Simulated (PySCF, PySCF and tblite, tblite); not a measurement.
# CH3CH2CHFCH3 (C₄H₉F): conformers and averaged spectra, part 2 of 3

PySCF and tblite. Atoms count from 0. The steps go on from the part before.

### 9 Couplings, conformer 1: B3LYP/pcJ-1+6-31G*

What the job is given:

```
{"job": {"xc": "B3LYP", "basis": {"default": "6-31G*", "H": "pcJ-1", "F": "pcJ-1"}, "nuclei": ["H", "F", "P", "Si", "B"], "kind": "j"}, "charge": 0, "multiplicity": 1}
C      1.921779     0.079724    -0.266068
C      0.590319    -0.517089     0.157380
C     -0.597758     0.345638    -0.221292
C     -1.931128    -0.230047     0.194674
F     -0.448952     1.588096     0.378408
H      2.766113    -0.535758     0.077324
H      1.993007     0.164746    -1.362226
H      2.040142     1.088225     0.155585
H      0.568629    -0.663781     1.250993
H      0.449089    -1.513805    -0.293341
H     -0.589330     0.522326    -1.313716
H     -2.743936     0.467216    -0.053421
H     -2.121393    -1.182673    -0.321319
H     -1.949865    -0.412457     1.279925
```

Log:

```text
coarse grid: 11016 points
cycle   1  E = -257.6652393919  dE =  2.334e-01  |g| = 5.857e-01  |ddm| = 2.767e+00
cycle   2  E = -257.6234432456  dE =  4.180e-02  |g| = 7.986e-01  |ddm| = 9.499e-01
cycle   3  E = -257.7337552118  dE = -1.103e-01  |g| = 7.874e-02  |ddm| = 5.231e-01
cycle   4  E = -257.7347367705  dE = -9.816e-04  |g| = 3.292e-02  |ddm| = 7.111e-02
cycle   5  E = -257.7349605217  dE = -2.238e-04  |g| = 3.454e-03  |ddm| = 2.581e-02
cycle   6  E = -257.7349624888  dE = -1.967e-06  |g| = 1.227e-03  |ddm| = 3.313e-03
final grid: 104784 points
cycle   7  E = -257.7126678386  dE = -6.305e-05  |g| = 7.967e-03  |ddm| = 1.886e-02
cycle   8  E = -257.7126565173  dE =  1.132e-05  |g| = 1.112e-02  |ddm| = 1.361e-02
cycle   9  E = -257.7126820412  dE = -2.552e-05  |g| = 1.035e-03  |ddm| = 7.722e-03
cycle  10  E = -257.7126822097  dE = -1.685e-07  |g| = 2.475e-04  |ddm| = 8.086e-04
cycle  11  E = -257.7126822205  dE = -1.076e-08  |g| = 3.564e-05  |ddm| = 1.734e-04
cycle  12  E = -257.7126822207  dE = -2.486e-10  |g| = 1.591e-05  |ddm| = 4.211e-05
converged SCF energy = -257.7126822207

Indirect spin-spin couplings (Hz)
  i      j    bonds     total        FC       PSO       DSO        SD
  4 F    5 H    4      1.038     1.501     0.900    -1.226    -0.136
  4 F    6 H    4     -0.154    -0.495     1.167    -0.529    -0.298
  4 F    7 H    4      1.573     1.402    -0.831     1.129    -0.127
  4 F    8 H    3     10.726     9.204     1.983    -0.104    -0.356
  4 F    9 H    3     35.938    37.782     0.348    -2.052    -0.140
  4 F   10 H    2     57.028    52.787     8.618    -0.872    -3.505
  4 F   11 H    3      8.884     8.050     1.423    -0.129    -0.460
  4 F   12 H    3     48.433    50.266     0.343    -2.069    -0.106
  4 F   13 H    3      7.699     6.817     1.503    -0.286    -0.335
  5 H    6 H    2    -14.497   -13.998     2.049    -2.548         -
  5 H    7 H    2    -14.533   -14.018     1.999    -2.514         -
  5 H    8 H    3      4.038     4.150     0.250    -0.363         -
  5 H    9 H    3      3.499     3.686     0.417    -0.603         -
  5 H   10 H    4     -0.768    -0.307     1.034    -1.494         -
  5 H   12 H    5     -0.255     0.001     0.652    -0.908         -
  5 H   13 H    5     -0.321    -0.083     0.635    -0.873         -
  6 H    7 H    2    -14.199   -13.734     1.886    -2.351         -
  6 H    8 H    3     15.458    16.372     1.844    -2.758         -
  6 H    9 H    3      4.496     4.622     0.328    -0.454         -
  6 H   11 H    5     -0.407    -0.138     0.715    -0.984         -
  6 H   13 H    5     -0.190     0.158     0.876    -1.225         -
  7 H    8 H    3      3.577     3.739     0.310    -0.472         -
  7 H    9 H    3     16.184    17.105     1.849    -2.770         -
  7 H   10 H    4     -0.389    -0.244     0.245    -0.390         -
  7 H   11 H    5     -0.381    -0.103     0.854    -1.132         -
  7 H   12 H    5     -0.327     0.029     0.885    -1.242         -
  7 H   13 H    5     -0.178     0.039     0.592    -0.809         -
  8 H    9 H    2    -15.761   -15.521     1.592    -1.832         -
  8 H   10 H    3     11.230    12.191     1.815    -2.777         -
  8 H   11 H    4     -0.823    -0.355     1.062    -1.530         -
  8 H   12 H    4     -0.253    -0.069     0.377    -0.561         -
  9 H   10 H    3      1.604     1.659     0.204    -0.259         -
  9 H   12 H    4      1.189     0.829    -0.904     1.264         -
  9 H   13 H    4     -0.304    -0.178     0.243    -0.370         -
 10 H   11 H    3      4.396     4.525     0.199    -0.327         -
 10 H   12 H    3      1.907     1.997     0.197    -0.287         -
 10 H   13 H    3     13.108    14.088     1.835    -2.815         -
 11 H   12 H    2    -15.136   -14.639     2.013    -2.509         -
 11 H   13 H    2    -13.492   -13.000     1.910    -2.402         -
 12 H   13 H    2    -14.734   -14.254     1.956    -2.437         -
```

Run time: 17 s. Hardware: 1 thread of Arm Neoverse V2, shared host; peak memory 0.85 GiB.

This run: HOMO -8.66 eV, LUMO 1.34 eV; dipole 1.83 D.

### 10 Couplings, conformer 2: B3LYP/pcJ-1+6-31G*

What the job is given:

```
{"job": {"xc": "B3LYP", "basis": {"default": "6-31G*", "H": "pcJ-1", "F": "pcJ-1"}, "nuclei": ["H", "F", "P", "Si", "B"], "kind": "j"}, "charge": 0, "multiplicity": 1}
C      1.439340     0.314643     0.329696
C      0.541177    -0.195897    -0.784866
C     -0.779868    -0.769876    -0.305519
C     -1.716318     0.234298     0.325540
F     -1.420357    -1.332966    -1.396416
H      1.643883    -0.471885     1.074026
H      2.408152     0.649937    -0.068136
H      0.992940     1.168148     0.862575
H      1.053537    -0.991605    -1.349538
H      0.325591     0.607423    -1.509916
H     -0.580686    -1.593114     0.406944
H     -2.665478    -0.249480     0.596713
H     -1.279340     0.667921     1.236474
H     -1.933049     1.050264    -0.381101
```

Log:

```text
coarse grid: 11016 points
cycle   1  E = -257.6651967346  dE =  2.343e-01  |g| = 5.806e-01  |ddm| = 2.765e+00
cycle   2  E = -257.6280221007  dE =  3.717e-02  |g| = 7.782e-01  |ddm| = 9.334e-01
cycle   3  E = -257.7321739654  dE = -1.042e-01  |g| = 7.022e-02  |ddm| = 5.051e-01
cycle   4  E = -257.7328882040  dE = -7.142e-04  |g| = 3.422e-02  |ddm| = 6.700e-02
cycle   5  E = -257.7331314952  dE = -2.433e-04  |g| = 3.493e-03  |ddm| = 2.812e-02
cycle   6  E = -257.7331338301  dE = -2.335e-06  |g| = 1.175e-03  |ddm| = 3.750e-03
final grid: 104784 points
cycle   7  E = -257.7114550948  dE = -6.135e-05  |g| = 7.740e-03  |ddm| = 1.760e-02
cycle   8  E = -257.7114433413  dE =  1.175e-05  |g| = 1.105e-02  |ddm| = 1.331e-02
cycle   9  E = -257.7114682800  dE = -2.494e-05  |g| = 9.819e-04  |ddm| = 7.779e-03
cycle  10  E = -257.7114684278  dE = -1.478e-07  |g| = 2.643e-04  |ddm| = 7.833e-04
cycle  11  E = -257.7114684404  dE = -1.267e-08  |g| = 3.719e-05  |ddm| = 1.901e-04
cycle  12  E = -257.7114684407  dE = -3.078e-10  |g| = 1.260e-05  |ddm| = 4.502e-05
converged SCF energy = -257.7114684407

Indirect spin-spin couplings (Hz)
  i      j    bonds     total        FC       PSO       DSO        SD
  4 F    5 H    4     -1.687    -1.476     0.736    -1.036     0.090
  4 F    6 H    4      2.413     2.686     0.875    -1.247     0.099
  4 F    7 H    4     -2.064    -1.047     0.241    -1.219    -0.039
  4 F    8 H    3     12.110    11.421     1.189     0.171    -0.672
  4 F    9 H    3      5.280     4.546     1.250    -0.120    -0.396
  4 F   10 H    2     54.517    50.342     8.578    -0.952    -3.451
  4 F   11 H    3      8.947     7.973     1.596    -0.162    -0.461
  4 F   12 H    3     49.852    51.594     0.406    -2.069    -0.078
  4 F   13 H    3      8.430     7.511     1.538    -0.268    -0.350
  5 H    6 H    2    -15.209   -14.716     2.042    -2.535         -
  5 H    7 H    2    -13.716   -13.258     1.952    -2.411         -
  5 H    8 H    3      3.337     3.514     0.400    -0.576         -
  5 H    9 H    3     16.223    17.133     1.849    -2.759         -
  5 H   11 H    5     -0.269     0.009     0.625    -0.903         -
  5 H   13 H    5     -0.342     0.020     0.804    -1.165         -
  6 H    7 H    2    -15.122   -14.649     2.024    -2.497         -
  6 H    8 H    3      5.339     5.456     0.261    -0.379         -
  6 H    9 H    3      3.185     3.361     0.365    -0.540         -
  6 H   10 H    4     -0.916    -0.485     0.950    -1.382         -
  6 H   11 H    5     -0.599    -0.168     1.026    -1.457         -
  7 H    8 H    3     16.897    17.806     1.843    -2.752         -
  7 H    9 H    3      4.868     4.990     0.279    -0.401         -
  7 H   10 H    4     -0.386    -0.189     0.352    -0.549         -
  7 H   11 H    5     -0.345    -0.070     0.636    -0.910         -
  7 H   12 H    5      0.551    -0.141    -1.683     2.375         -
  8 H    9 H    2    -14.719   -14.477     1.530    -1.772         -
  8 H   10 H    3      4.010     4.060     0.137    -0.187         -
  8 H   11 H    4      1.766     2.288     1.328    -1.851         -
  8 H   12 H    4     -0.694    -0.142     1.151    -1.703         -
  8 H   13 H    4     -0.807    -0.348     1.064    -1.523         -
  9 H   10 H    3     11.168    12.127     1.813    -2.773         -
  9 H   11 H    4     -0.807    -0.338     1.076    -1.545         -
  9 H   12 H    4     -0.356    -0.141     0.373    -0.588         -
 10 H   11 H    3      4.386     4.499     0.169    -0.282         -
 10 H   12 H    3      1.804     1.891     0.176    -0.264         -
 10 H   13 H    3     13.037    14.011     1.831    -2.805         -
 11 H   12 H    2    -15.324   -14.863     1.957    -2.418         -
 11 H   13 H    2    -13.606   -13.124     1.880    -2.362         -
 12 H   13 H    2    -14.620   -14.162     1.891    -2.348         -
```

It took 17 s on 1 thread of Arm Neoverse V2, shared host; peak memory 0.85 GiB.

This run: HOMO -8.64 eV, LUMO 1.23 eV; dipole 1.92 D.

### 11 Couplings, conformer 3: B3LYP/pcJ-1+6-31G*

What the job is given:

```
{"job": {"xc": "B3LYP", "basis": {"default": "6-31G*", "H": "pcJ-1", "F": "pcJ-1"}, "nuclei": ["H", "F", "P", "Si", "B"], "kind": "j"}, "charge": 0, "multiplicity": 1}
C     -1.544352    -0.436071    -0.535870
C     -0.777180     0.547181     0.334077
C      0.688305     0.702289    -0.038656
C      1.518032    -0.557756     0.063756
F      0.760529     1.165958    -1.344371
H     -1.192965    -1.470695    -0.403351
H     -2.617418    -0.420457    -0.295386
H     -1.431624    -0.175324    -1.598473
H     -0.833328     0.257424     1.397012
H     -1.241110     1.544457     0.261938
H      1.133962     1.487004     0.599444
H      2.564398    -0.346117    -0.198574
H      1.490727    -0.959312     1.087658
H      1.145424    -1.330450    -0.624203
```

Log:

```text
coarse grid: 11016 points
cycle   1  E = -257.6631698598  dE =  2.334e-01  |g| = 5.883e-01  |ddm| = 2.763e+00
cycle   2  E = -257.6188307162  dE =  4.434e-02  |g| = 8.068e-01  |ddm| = 9.586e-01
cycle   3  E = -257.7323217493  dE = -1.135e-01  |g| = 7.406e-02  |ddm| = 5.323e-01
cycle   4  E = -257.7331405568  dE = -8.188e-04  |g| = 3.447e-02  |ddm| = 6.902e-02
cycle   5  E = -257.7333832192  dE = -2.427e-04  |g| = 4.185e-03  |ddm| = 2.778e-02
cycle   6  E = -257.7333867096  dE = -3.490e-06  |g| = 1.045e-03  |ddm| = 4.473e-03
final grid: 104784 points
cycle   7  E = -257.7110208494  dE = -6.145e-05  |g| = 7.546e-03  |ddm| = 1.724e-02
cycle   8  E = -257.7110099526  dE =  1.090e-05  |g| = 1.068e-02  |ddm| = 1.308e-02
cycle   9  E = -257.7110334633  dE = -2.351e-05  |g| = 9.214e-04  |ddm| = 7.467e-03
cycle  10  E = -257.7110335903  dE = -1.270e-07  |g| = 2.592e-04  |ddm| = 7.365e-04
cycle  11  E = -257.7110336025  dE = -1.218e-08  |g| = 3.122e-05  |ddm| = 1.905e-04
cycle  12  E = -257.7110336027  dE = -1.983e-10  |g| = 1.095e-05  |ddm| = 3.559e-05
converged SCF energy = -257.7110336027

Indirect spin-spin couplings (Hz)
  i      j    bonds     total        FC       PSO       DSO        SD
  4 F    5 H    4     -0.207    -0.407     1.145    -0.659    -0.287
  4 F    6 H    4      0.794     1.323     0.799    -1.189    -0.138
  4 F    7 H    4      0.933     0.829    -0.871     1.111    -0.137
  4 F    8 H    3     37.054    38.917     0.317    -2.037    -0.144
  4 F    9 H    3      7.728     6.179     2.070    -0.058    -0.463
  4 F   10 H    2     54.959    50.845     8.566    -0.940    -3.511
  4 F   11 H    3      6.065     5.076     1.612    -0.202    -0.421
  4 F   12 H    3     48.510    50.209     0.474    -2.065    -0.108
  4 F   13 H    3     10.517     9.544     1.489    -0.146    -0.370
  5 H    6 H    2    -14.792   -14.331     1.998    -2.458         -
  5 H    7 H    2    -13.943   -13.496     1.838    -2.285         -
  5 H    8 H    3      4.950     5.069     0.268    -0.388         -
  5 H    9 H    3     16.128    17.037     1.834    -2.743         -
  5 H   10 H    4     -1.122    -0.567     1.125    -1.680         -
  5 H   11 H    5     -0.320    -0.037     0.681    -0.965         -
  5 H   13 H    5      0.630    -0.061    -1.717     2.408         -
  6 H    7 H    2    -14.925   -14.426     1.964    -2.463         -
  6 H    8 H    3      2.989     3.188     0.439    -0.638         -
  6 H    9 H    3      5.015     5.101     0.200    -0.285         -
  6 H   11 H    5     -0.585    -0.144     1.071    -1.512         -
  6 H   12 H    5     -0.207     0.093     0.674    -0.974         -
  6 H   13 H    5     -0.293    -0.006     0.668    -0.954         -
  7 H    8 H    3     16.007    16.922     1.839    -2.754         -
  7 H    9 H    3      3.068     3.252     0.338    -0.522         -
  7 H   10 H    4     -1.087    -0.559     1.228    -1.755         -
  7 H   11 H    5     -0.270     0.029     0.730    -1.029         -
  7 H   12 H    5     -0.319     0.040     0.784    -1.143         -
  7 H   13 H    5      0.216     0.028    -0.574     0.762         -
  8 H    9 H    2    -16.065   -15.809     1.645    -1.901         -
  8 H   10 H    3      1.740     1.744     0.073    -0.077         -
  8 H   11 H    4     -0.277     0.185     1.023    -1.485         -
  8 H   12 H    4      1.035     0.693    -0.850     1.192         -
  8 H   13 H    4     -0.328    -0.075     0.457    -0.711         -
  9 H   10 H    3      5.388     5.344    -0.083     0.128         -
  9 H   11 H    4      1.408     1.920     1.299    -1.811         -
  9 H   13 H    4     -1.031    -0.487     1.182    -1.726         -
 10 H   11 H    3      5.612     5.698     0.112    -0.198         -
 10 H   12 H    3      1.351     1.487     0.278    -0.414         -
 10 H   13 H    3     13.585    14.558     1.832    -2.805         -
 11 H   12 H    2    -14.975   -14.486     1.989    -2.478         -
 11 H   13 H    2    -13.904   -13.454     1.848    -2.298         -
 12 H   13 H    2    -14.813   -14.355     1.886    -2.344         -
```

It took 16 s on 1 thread of Arm Neoverse V2, shared host; peak memory 0.85 GiB.

Key values: HOMO -8.66 eV, LUMO 1.20 eV; dipole 1.82 D.

### 12 Averages: properties at PBE0/pcSseg-1

What the job is given:

```
{"job": {"study": "conf", "smiles": "CC[C@@H](C)F", "search": {"seed": 8356, "n_embed": 60, "ff_keep": 14, "window": 3.0, "nmax": 3, "temps": [220, 260, 298.15, 340, 380], "t_ref": 298.15, "order": 0.001, "geom": true}, "level": {"nmr": {"xc": "PBE0", "basis": "pcSseg-1"}, "j": {"xc": "B3LYP", "basis": {"default": "6-31G*", "H": "pcJ-1", "F": "pcJ-1"}, "nuclei": ["H", "F", "P", "Si", "B"]}}, "kind": "conf"}, "charge": 0, "multiplicity": 1}
C      1.921779     0.079724    -0.266068
C      0.590319    -0.517089     0.157380
C     -0.597758     0.345638    -0.221292
C     -1.931128    -0.230047     0.194674
F     -0.448952     1.588096     0.378408
H      2.766113    -0.535758     0.077324
H      1.993007     0.164746    -1.362226
H      2.040142     1.088225     0.155585
H      0.568629    -0.663781     1.250993
H      0.449089    -1.513805    -0.293341
H     -0.589330     0.522326    -1.313716
H     -2.743936     0.467216    -0.053421
H     -2.121393    -1.182673    -0.321319
H     -1.949865    -0.412457     1.279925
```

Log:

```text
conformer  sym    E(xTB)   E(DFT)   G(298.15 K)  weight  dipole/D
    1     C1      0.000    0.000    0.000   0.6196    1.807
    2     C1      0.054    0.606    0.630   0.2141    1.902
    3     C1      0.714    0.608    0.779   0.1663    1.804

mean shielding (ppm) by class
class atoms           220 K      260 K   298.15 K      340 K      380 K
  0 C  0            173.153     173.31    173.428    173.531    173.611
  1 C  1            151.587    151.677    151.744    151.802    151.847
  2 C  2             93.765     93.807     93.839     93.868      93.89
  3 C  3            161.884    162.056    162.184    162.294    162.379
  4 F  4            379.998    379.614    379.339    379.108    378.938
  5 H  5,6,7         30.225     30.235     30.243     30.249     30.254
  6 H  8             29.864     29.859     29.856     29.854     29.852
  7 H  9             30.032     30.011     29.995     29.981      29.97
  8 H  10            26.993     26.981     26.972     26.964     26.958
  9 H  11,12,13      30.015     30.017     30.019      30.02     30.021
```

Wall time 77 s (1 thread of Arm Neoverse V2, shared host). This counts the runs that the step sums up.

The search (ETKDG and KDG, MMFF94s, GFN2-xTB) embedded 60 structures, kept 3 distinct ones after the force field and 3 after xTB; 3 were carried on (window 3.0 kcal/mol at the search's own energies). Energies: PBE0/pcSseg-1 with D3(BJ).

Conformer by conformer (298 K):

| no. | group | mirror pair | ΔE xTB | ΔE DFT | ΔG | weight (%) | μ (D) | C0–C1–C2–F4 (°) | A, B, C (GHz) |
| --- | --- | --- | --- | --- | --- | --- | --- | --- | --- |
| 1 | C1 | no | 0.00 | 0.00 | 0.00 | 62.0 | 1.81 | -59 | 8.25, 3.48, 2.70 |
| 2 | C1 | no | 0.05 | 0.61 | 0.63 | 21.4 | 1.90 | -173 | 7.79, 3.44, 2.63 |
| 3 | C1 | no | 0.71 | 0.61 | 0.78 | 16.6 | 1.80 | 60 | 6.52, 3.89, 3.21 |

Energies in kcal/mol. ΔG holds xTB vibrations and rotation, symmetry numbers and mirror pairs.

Weights (%) by temperature:

| no. | 220 K | 260 K | 298 K | 340 K | 380 K |
| --- | --- | --- | --- | --- | --- |
| 1 | 70.4 | 65.6 | 62.0 | 58.9 | 56.5 |
| 2 | 17.0 | 19.6 | 21.4 | 23.0 | 24.1 |
| 3 | 12.5 | 14.9 | 16.6 | 18.2 | 19.4 |

Other ways of weighting, at the same temperature:

| scheme | 1 | 2 | 3 | mean μ (D) |
| --- | --- | --- | --- | --- |
| DFT free energy | 62 | 21 | 17 | 1.83 |
| DFT energy, symmetry counted | 58 | 21 | 21 | 1.83 |
| DFT energy alone | 58 | 21 | 21 | 1.83 |
| xTB energy, symmetry counted | 45 | 41 | 14 | 1.85 |
| xTB free energy | 48 | 42 | 11 | 1.85 |
| lowest conformer only | 100 | 0 | 0 | 1.81 |
| equal weights | 33 | 33 | 33 | 1.84 |

Shifts against references run at the same level (19F CFCl3 177.2, 1H TMS 31.27, 13C TMS 184.4 ppm of shielding), by class of atoms, at 298 K:

| atoms | environment | no. 1 | no. 2 | no. 3 | average | measured |
| --- | --- | --- | --- | --- | --- | --- |
| C2 | sp3 CH bonded to F | 90.9 | 91.4 | 88.5 | 90.6 | – |
| C1 | sp3 CH2 | 33.3 | 32.4 | 30.5 | 32.7 | – |
| C3 | methyl carbon | 23.5 | 20.8 | 19.2 | 22.2 | – |
| C0 | methyl carbon | 12.1 | 11.2 | 6.5 | 11.0 | – |
| H10 | hydrogen on an sp3 CH bonded to F | 4.21 | 4.25 | 4.67 | 4.29 | – |
| H8 | hydrogen on an sp3 CH2 | 1.36 | 1.81 | 1.08 | 1.41 | – |
| H9 | hydrogen on an sp3 CH2 | 1.12 | 1.26 | 1.87 | 1.27 | – |
| H11, H12, H13 | hydrogen on a methyl carbon | 1.26 | 1.22 | 1.22 | 1.25 | – |
| H5, H6, H7 | hydrogen on a methyl carbon | 1.11 | 0.81 | 1.00 | 1.02 | – |
| F4 | fluorine on an sp3 carbon | -205.4 | -188.6 | -207.2 | -202.1 | -173.2 |

Measured: G. Saielli, R. Bini, A. Bagno, Computational 19F NMR. 2. Organic compounds, RSC Adv. 2014, ESI (exp. from Berger-Braun-Kalinowski 1994 and Everett 1995).

Couplings (Hz, B3LYP/pcJ-1+6-31G*; one pair named for each class), from conformers that hold 100 % of the weight:

| pair | bonds | no. 1 | no. 2 | no. 3 | average |
| --- | --- | --- | --- | --- | --- |
| F4–H10 | 2 | 57.0 | 54.5 | 55.0 | 56.1 |
| H8–H9 | 2 | -15.8 | -14.7 | -16.1 | -15.6 |
| H5–H6 | 2 | -14.4 | -14.7 | -14.6 | -14.5 |
| H11–H12 | 2 | -14.4 | -14.5 | -14.6 | -14.5 |
| F4–H9 | 3 | 35.9 | 5.3 | 7.7 | 24.7 |
| F4–H11 | 3 | 21.7 | 22.4 | 21.7 | 21.8 |
| F4–H8 | 3 | 10.7 | 12.1 | 37.0 | 15.4 |
| H8–H10 | 3 | 11.2 | 4.0 | 1.7 | 8.1 |
| H5–H9 | 3 | 8.1 | 8.1 | 8.1 | 8.1 |
| H5–H8 | 3 | 7.7 | 8.5 | 8.0 | 7.9 |
| H10–H11 | 3 | 6.5 | 6.4 | 6.8 | 6.5 |
| H9–H10 | 3 | 1.6 | 11.2 | 5.4 | 4.3 |
| F4–H5 | 4 | 0.8 | -0.5 | 0.5 | 0.5 |

Effective distances for nuclear Overhauser effects, ⟨r⁻⁶⟩^(−1/6) over all pairs of two classes (Å): H8···H9 1.77; H9···H10 2.55; H10···H11 2.61; H5···H8 2.63; H5···H9 2.64; H8···H10 2.72; H9···H11 2.99; H5···H10 3.01.

(Continued in part 3 of 3.)
